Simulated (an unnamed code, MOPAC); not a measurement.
Molecule: CH$_{3}$O, charge 0, multiplicity 2. SMILES: C[O]
Structure (B3LYP-D3(BJ)/def2-TZVP (unnamed code) minimum search):
```xyz
5

C      0.0422    -0.5697     0.0421
O     -0.0449     0.7878    -0.0350
H      1.0743    -0.9437    -0.0130
H     -0.4948    -0.9923     0.9030
H     -0.4741    -0.9483    -0.8625
```
Charge 0, spin multiplicity 2.

AM1 beside other levels, property by property. Set-up: non-relativistic; 6-311+G** with 5d; open shells spin-unrestricted; valence correlation only; no spin-orbit coupling; no dispersion term unless named; each state is the SCF solution reached for its charge and spin; 6-31G* and kin with 6d, 5d where marked. Basis-set limits of correlation are two-point, X^-3; Hartree-Fock from the larger set. [CCSD(T)-MP2]/basis is that difference in the basis named. Ab initio and DFT rows: single points at B3LYP-D3(BJ) geometries (unnamed code), with unscaled harmonic terms from B3LYP/6-31G* at its own minima, enthalpies of formation by atomisation with measured atoms. Semi-empirical rows: MOPAC heats of formation at their own minima for 298 K; differences of heats of formation at the shared geometry for vertical values. Anions need diffuse functions, which STO-3G, LANL2DZ, def2-SVP, cc-pVDZ and Pople sets without + lack.

Measured values: G2/97 table in ASE (Curtiss et al.); they hold spin-orbit and core effects, anharmonicity. Coupled cluster (unnamed code) is a level with limits of its own, used here on species with T1 under 0.025 (0.045 for open shells) and stable references: RI-MP2/CBS(aug-cc-pVTZ,aug-cc-pVQZ)+[CCSD(T)-MP2]/aug-cc-pVTZ.

| property | AM1 (MOPAC) | B3LYP/6-311+G** (unnamed code) | MP2/6-31G* (unnamed code) | PBE/def2-TZVPD (unnamed code) | to compare with |
|---|---|---|---|---|---|
| vertical ionisation energy to the triplet (eV) | 10.46 | 10.81 | 10.57 | 10.54 | 10.96 coupled cluster |
| vertical electron affinity to the singlet (eV) | 1.07 | 1.28 | 0.15 | 1.37 | 1.44 coupled cluster |
| enthalpy of formation at 298 K (kcal/mol) | -9.3 | 4.4 | 42.5 | -7.5 | 4.1 measured |

As the rows show:
- vertical ionisation energy to the triplet: AM1 lies 0.50 eV below coupled cluster.
- vertical electron affinity to the singlet: AM1 lies 0.37 eV below coupled cluster.
- enthalpy of formation at 298 K: AM1 lies 13.4 kcal/mol below the measured value.

The properties are those with a value to compare with, at most eight drawn at random. No case is left out for the size of its miss. Left out are saddle points of the reference geometry, anions that the best level run finds unbound, excited spin states, species near biochemistry, cases with under five habitual levels, runs that failed or whose electronic state is in doubt, and table entries that another table contradicts.
